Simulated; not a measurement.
# The aluminium atom (doublet): density functionals in def2-QZVPP, part 2 of 2

Gaussian basis; def2-QZVPP, all electrons in the functionals, frozen cores in the correlation of double hybrids and RPA. Earlier steps stand in the parts before.

**11. r2SCAN0 (unrestricted)**

in.yaml

```yaml
crystal:
  periodic: [false, false, false]
  atoms:
    - {symbol: Al, position_ang: [0.000000, 0.000000, 0.000000]}
basis:
  gaussian: {orbitals: "def2-QZVPP.json"}
magnetization: {spin_polarized: true, initial_magnetization: 1}
hamiltonian: {xc: {name: r2SCAN0}}
```

The run is started by

```bash
> dft run in.yaml --threads 1 --pin off --events-out ev --progress --plain --max-ram 2611MiB
```

What it wrote, shortened:

```text
Functional definition: r2SCAN0
  name "r2SCAN0"
  cite "Bursch, Neugebauer, Ehlert & Grimme, J. Chem. Phys. 156, 134105 (2022) doi:10.1063/5.0086040"
  cite "Furness, Kaplan, Ning, Perdew & Sun, J. Phys. Chem. Lett. 11, 8208 (2020) doi:10.1021/acs.jpclett.0c02405"
  cite "Furness, Kaplan, Ning, Perdew & Sun, J. Phys. Chem. Lett. 11, 9248 (2020) doi:10.1021/acs.jpclett.0c03077"
  parent r2scan
[...]
401 factors; their error is unknown
[...]
mean field -6594.27340350 eV, -242.3350778195 hartree, gradient 5.4e-6 eV, S^2 0.762903; 0 other end points of the search recorded, 0 dependent functions left out
reference -6594.27341855 eV, -242.3350783728 hartree; 7, 6 occupied and 63, 64 virtual orbitals, 401 factors
Total energy: -6594.27341855 eV, -242.3350783728 hartree
```

Wall time 1.8 s (1 thread of Intel Xeon, shared host).

From the report: ⟨S²⟩ of the determinant 0.763 (pure doublet: 0.75).

**12. BHLYP (unrestricted)**

in.yaml: that of step 11 with these lines changed.

```diff
@@ -7,2 +7,2 @@
 magnetization: {spin_polarized: true, initial_magnetization: 1}
-hamiltonian: {xc: {name: r2SCAN0}}
+hamiltonian: {xc: {name: BHLYP}}
```

The command is unchanged.

What it wrote:

```text
Functional definition: BHLYP
  name "BHLYP"
  cite "Becke, J. Chem. Phys. 98, 1372 (1993) doi:10.1063/1.464304"
  cite "Becke, Phys. Rev. A 38, 3098 (1988) doi:10.1103/PhysRevA.38.3098"
  cite "Lee, Yang & Parr, Phys. Rev. B 37, 785 (1988) doi:10.1103/PhysRevB.37.785"
  parameter a = 0.5
  exchange = (1 - a)*b88_x + a*exact_x
  correlation = lyp_c
406 factors; their error is unknown
mean field evaluation 1: about -6595.2931 eV, gradient 2.0e0 eV
mean field evaluation 2: about -6595.3561 eV, gradient 6.7e-1 eV
mean field evaluation 4: about -6595.3648 eV, gradient 3.7e-2 eV
mean field evaluation 8: about -6595.3804 eV, gradient 2.0e-3 eV
mean field -6595.38035762 eV, -242.3757576333 hartree, gradient 2.2e-5 eV, S^2 0.757205; 0 other end points of the search recorded, 0 dependent functions left out
reference -6595.38046245 eV, -242.3757614855 hartree; 7, 6 occupied and 63, 64 virtual orbitals, 406 factors
Total energy: -6595.38046245 eV, -242.3757614855 hartree
```

Wall time 0.92 s (1 thread of Intel Xeon, shared host).

From the report: ⟨S²⟩ of the determinant 0.757 (pure doublet: 0.75).

**13. CAM-B3LYP (unrestricted)**

in.yaml: that of step 12 with these lines changed.

```diff
@@ -7,2 +7,2 @@
 magnetization: {spin_polarized: true, initial_magnetization: 1}
-hamiltonian: {xc: {name: BHLYP}}
+hamiltonian: {xc: {name: CAM-B3LYP}}
```

Same command.

What it wrote, shortened:

```text
Functional definition: CAM-B3LYP
  name "CAM-B3LYP"
  cite "Yanai, Tew & Handy, Chem. Phys. Lett. 393, 51 (2004) doi:10.1016/j.cplett.2004.06.011"
  cite "Iikura, Tsuneda, Yanai & Hirao, J. Chem. Phys. 115, 3540 (2001) doi:10.1063/1.1383587"
  cite "Becke, Phys. Rev. A 38, 3098 (1988) doi:10.1103/PhysRevA.38.3098"
  cite "Lee, Yang & Parr, Phys. Rev. B 37, 785 (1988) doi:10.1103/PhysRevB.37.785"
  cite "Vosko, Wilk & Nusair, Can. J. Phys. 58, 1200 (1980) doi:10.1139/p80-159"
[...]
  # Exact exchange under (alpha + beta erf(omega r))/r, Becke's under what is left of 1/r.
[...]
358 factors; their error is unknown
100 factors; integrals over basis functions are off by at most 3.4e-4 eV
[...]
mean field -6595.36638402 eV, -242.3752441127 hartree, gradient 2.6e-5 eV, S^2 0.756124; 0 other end points of the search recorded, 0 dependent functions left out
reference -6595.36645894 eV, -242.3752468662 hartree; 7, 6 occupied and 63, 64 virtual orbitals, 358 factors
Total energy: -6595.36645894 eV, -242.3752468662 hartree
```

It took 1.3 s on 1 thread of Intel Xeon, shared host.

From the report: ⟨S²⟩ of the determinant 0.756 (pure doublet: 0.75).

**14. wB97X-V (unrestricted)**

in.yaml: that of step 13 with these lines changed.

```diff
@@ -7,2 +7,2 @@
 magnetization: {spin_polarized: true, initial_magnetization: 1}
-hamiltonian: {xc: {name: CAM-B3LYP}}
+hamiltonian: {xc: {name: wB97X-V}}
```

Launched as before.

What it wrote, shortened:

```text
Functional definition: wB97X-V
  name "wB97X-V"
  cite "Mardirossian & Head-Gordon, Phys. Chem. Chem. Phys. 16, 9904 (2014) doi:10.1039/C3CP54374A"
  cite "Becke, J. Chem. Phys. 107, 8554 (1997) doi:10.1063/1.475007"
  cite "Vydrov & Van Voorhis, J. Chem. Phys. 133, 244103 (2010) doi:10.1063/1.3521275"
[...]
      + integral(e_c_pw_opposite_spin*poly(b97_u_opposite, cos0, cos1)) + vv10(b, c)
358 factors; their error is unknown
90 factors; integrals over basis functions are off by at most 9.7e-4 eV
[...]
mean field -6593.97560188 eV, -242.3241338120 hartree, gradient 1.4e-5 eV, S^2 0.755725; 0 other end points of the search recorded, 0 dependent functions left out
reference -6593.97560315 eV, -242.3241338587 hartree; 7, 6 occupied and 63, 64 virtual orbitals, 358 factors
Total energy: -6593.97560315 eV, -242.3241338587 hartree
```

Wall time 1.9 s (1 thread of Intel Xeon, shared host).

From the report: ⟨S²⟩ of the determinant 0.756 (pure doublet: 0.75).

**15. wB97M-V (unrestricted)**

in.yaml: that of step 14 with these lines changed.

```diff
@@ -7,2 +7,3 @@
 magnetization: {spin_polarized: true, initial_magnetization: 1}
-hamiltonian: {xc: {name: wB97X-V}}
+hamiltonian: {xc: {name: wB97M-V}}
+output: {orbitals: {seedname: orbitals}}
```

The command is unchanged.

What it wrote, shortened:

```text
Functional definition: wB97M-V
  name "wB97M-V"
  cite "Mardirossian & Head-Gordon, J. Chem. Phys. 144, 214110 (2016) doi:10.1063/1.4952647"
  cite "Becke, J. Chem. Phys. 107, 8554 (1997) doi:10.1063/1.475007"
  cite "Vydrov & Van Voorhis, J. Chem. Phys. 133, 244103 (2010) doi:10.1063/1.3521275"
  # Of w^i u^j: cxij and so on, Table III.
[...]
  gx(w, u) = 1 - cx + cx01*u + cx10*w
  gss(w, u) = css00 + css04*u^4 + css10*w + css20*w^2 + css43*w^4*u^3
  gos(w, u) = cos00 + cos10*w + (cos20 + cos21*u)*w^2 + (cos60 + cos61*u)*w^6
[...]
      + integral(e_c_pw_mod_opposite_spin*gos(b97_w_opposite, b97_u_opposite)) + vv10(b, c)
358 factors; their error is unknown
90 factors; integrals over basis functions are off by at most 9.7e-4 eV
[...]
mean field -6594.82932284 eV, -242.3555074786 hartree, gradient 6.3e-5 eV, S^2 0.751311; 0 other end points of the search recorded, 0 dependent functions left out
reference -6594.82935319 eV, -242.3555085938 hartree; 7, 6 occupied and 63, 64 virtual orbitals, 358 factors
Total energy: -6594.82935319 eV, -242.3555085938 hartree
```

Wall time 2.3 s (1 thread of Intel Xeon, shared host).

From the report: ⟨S²⟩ of the determinant 0.751 (pure doublet: 0.75).

**16. HSE06 (unrestricted)**

in.yaml: that of step 15 with these lines changed.

```diff
@@ -7,3 +7,2 @@
 magnetization: {spin_polarized: true, initial_magnetization: 1}
-hamiltonian: {xc: {name: wB97M-V}}
-output: {orbitals: {seedname: orbitals}}
+hamiltonian: {xc: {name: HSE06}}
```

Launched as before.

What it wrote, shortened:

```text
Functional definition: HSE06
  name "HSE06"
  cite "Heyd, Scuseria & Ernzerhof, J. Chem. Phys. 118, 8207 (2003) doi:10.1063/1.1564060"
  cite "Krukau, Vydrov, Izmaylov & Scuseria, J. Chem. Phys. 125, 224106 (2006) doi:10.1063/1.2404663"
  cite "Heyd & Scuseria, J. Chem. Phys. 120, 7274 (2004) doi:10.1063/1.1668634"
  cite "Ernzerhof & Perdew, J. Chem. Phys. 109, 3313 (1998) doi:10.1063/1.476928"
  cite "Perdew, Burke & Ernzerhof, Phys. Rev. Lett. 77, 3865 (1996) doi:10.1103/PhysRevLett.77.3865"
  parent pbe
[...]
  # The whole range is PBE's own exchange, as in plane waves. The composition of these papers is wPBEh.
[...]
401 factors; their error is unknown
27 factors; integrals over basis functions are off by at most 2.0e-5 eV
[...]
mean field -6591.95841887 eV, -242.2500037037 hartree, gradient 4.3e-6 eV, S^2 0.757199; 1 other end points of the search recorded, 0 dependent functions left out
reference -6591.95845194 eV, -242.2500049189 hartree; 7, 6 occupied and 63, 64 virtual orbitals, 401 factors
Total energy: -6591.95845194 eV, -242.2500049189 hartree
```

It took 1.9 s on 1 thread of Intel Xeon, shared host.

From the report: ⟨S²⟩ of the determinant 0.757 (pure doublet: 0.75).

**17. B2PLYP (unrestricted)**

in.yaml: that of step 16 with these lines changed.

```diff
@@ -7,2 +7,3 @@
 magnetization: {spin_polarized: true, initial_magnetization: 1}
-hamiltonian: {xc: {name: HSE06}}
+hamiltonian: {xc: {name: B2PLYP}}
+correlation: {electrons: outside_noble_gas}
```

Same command.

What it wrote, shortened:

```text
Functional definition: B2PLYP
  name "B2PLYP"
  cite "Grimme, J. Chem. Phys. 124, 034108 (2006) doi:10.1063/1.2148954"
  cite "Becke, Phys. Rev. A 38, 3098 (1988) doi:10.1103/PhysRevA.38.3098"
  cite "Lee, Yang & Parr, Phys. Rev. B 37, 785 (1988) doi:10.1103/PhysRevB.37.785"
[...]
408 factors; integrals over basis functions are off by at most 1.2e-4 eV
[...]
mean field -6591.73921100 eV, -242.2419479630 hartree, gradient 2.0e-6 eV, S^2 0.759155; 0 other end points of the search recorded, 0 dependent functions left out
5 core orbitals not correlated: weight in the atoms' cores, before any rotation towards them, 1.000 or more for the frozen orbitals, at most 0.000 for the correlated occupied ones
reference -6591.73930917 eV, -242.2419515705 hartree; 2, 1 occupied and 63, 64 virtual orbitals, 408 factors
second order -1.38102633 eV of doubles, -0.00000000 eV of singles
Total energy: -6592.11218628 eV, -242.2556545516 hartree
```

Wall time 1.3 s (1 thread of Intel Xeon, shared host).

From the report: ⟨S²⟩ of the determinant 0.759 (pure doublet: 0.75).

**18. PBE-QIDH (unrestricted)**

in.yaml: that of step 17 with these lines changed.

```diff
@@ -7,3 +7,3 @@
 magnetization: {spin_polarized: true, initial_magnetization: 1}
-hamiltonian: {xc: {name: B2PLYP}}
+hamiltonian: {xc: {name: PBE-QIDH}}
 correlation: {electrons: outside_noble_gas}
```

Launched as before.

What it wrote, shortened:

```text
Functional definition: PBE-QIDH
  name "PBE-QIDH"
  cite "Brémond, Sancho-García, Pérez-Jiménez & Adamo, J. Chem. Phys. 141, 031101 (2014) doi:10.1063/1.4890314"
  cite "Perdew, Burke & Ernzerhof, Phys. Rev. Lett. 77, 3865 (1996) doi:10.1103/PhysRevLett.77.3865"
[...]
408 factors; integrals over basis functions are off by at most 1.2e-4 eV
[...]
mean field -6589.17505727 eV, -242.1477170512 hartree, gradient 6.9e-6 eV, S^2 0.763023; 0 other end points of the search recorded, 0 dependent functions left out
5 core orbitals not correlated: weight in the atoms' cores, before any rotation towards them, 1.000 or more for the frozen orbitals, at most 0.000 for the correlated occupied ones
reference -6589.17506743 eV, -242.1477174248 hartree; 2, 1 occupied and 63, 64 virtual orbitals, 408 factors
second order -1.24518543 eV of doubles, -0.00000000 eV of singles
Total energy: -6589.59012924 eV, -242.1629706649 hartree
```

Run time: 1.3 s. Hardware: 1 thread of Intel Xeon, shared host.

From the report: ⟨S²⟩ of the determinant 0.763 (pure doublet: 0.75).

**19. Side by side**

| functional | energy (eV) | ⟨S²⟩ | time |
| --- | --- | --- | --- |
| SPW92 | -6566.5487 | 0.752 | 0.68 s |
| PBE | -6591.5577 | 0.755 | 1.2 s |
| BLYP | -6595.5655 | 0.754 | 1.2 s |
| revPBE | -6593.9135 | 0.756 | 1.6 s |
| r2SCAN | -6594.3518 | 0.763 | 6 s |
| B97M-V | -6593.4570 | 0.753 | 3.6 s |
| PBE0 | -6592.1215 | 0.757 | 1.1 s |
| B3LYP | -6595.8986 | 0.755 | 1.4 s |
| r2SCANh | -6594.3187 | 0.763 | 2.5 s |
| r2SCAN0 | -6594.2734 | 0.763 | 1.8 s |
| BHLYP | -6595.3805 | 0.757 | 0.92 s |
| CAM-B3LYP | -6595.3665 | 0.756 | 1.3 s |
| wB97X-V | -6593.9756 | 0.756 | 1.9 s |
| wB97M-V | -6594.8294 | 0.751 | 2.3 s |
| HSE06 | -6591.9585 | 0.757 | 1.9 s |
| B2PLYP | -6592.1122 | 0.759 | 1.3 s |
| PBE-QIDH | -6589.5901 | 0.763 | 1.3 s |

Orbital levels of the runs that wrote orbitals: PBE HOMO -3.09, LUMO -2.75 eV; PBE0 HOMO -3.91, LUMO -2.00 eV; wB97M-V HOMO -5.21, LUMO -0.34 eV.

**20. Outcome**

This closing draws on all 2 parts.

| quantity | value |
| --- | --- |
| spread of total energies | 29.3 eV |
| quickest, slowest | SPW92 0.68 s, r2SCAN 6 s |

Total energies of different functionals can't be ranked; only differences within one functional count. These atomic energies are the zero for atomisation energies at the same level.
